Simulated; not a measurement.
**Chalcopyrite AgInS2**

The numbers are results of PBEsol (PAW), not measurements.

Settings: plane-wave cutoff 520 eV, 8×8×8 k mesh, Fermi–Dirac smearing 0.01 eV, no spin polarisation, scalar-relativistic PAW data made under PBE.

Cell (relaxed at this level):

```
AgInS2
1.0
   -2.90084     2.90084     5.66970
    2.90084    -2.90084     5.66970
    2.90084     2.90084    -5.66970
Ag S In
2 4 2
Direct
  0.00000   0.00000   0.00000
  0.75000   0.25000   0.50000
  0.37500   0.37939   0.50439
  0.62061   0.12500   0.99561
  0.87500   0.87061   0.49561
  0.12939   0.62500   0.00439
  0.50000   0.50000   0.00000
  0.25000   0.75000   0.50000
```

- band gap: 0.26 eV (on the SCF k mesh)
- bulk modulus B0: 63.3 GPa

Measured, for comparison: band gap 1.87 eV (temperature not stated, no zero-point or thermal correction, direct or pseudo-direct at Γ; as tabulated in Ghosh et al. (2024), arXiv:2401.16805).

Note: the relaxation could not lower the start's symmetry, so the cell can be a saddle point above a distorted one; the bulk modulus is −V dP/dV from two relaxed cells at ±2 % in volume.

Spin–orbit coupling is not included.

Static lattice: no zero-point or thermal effects.
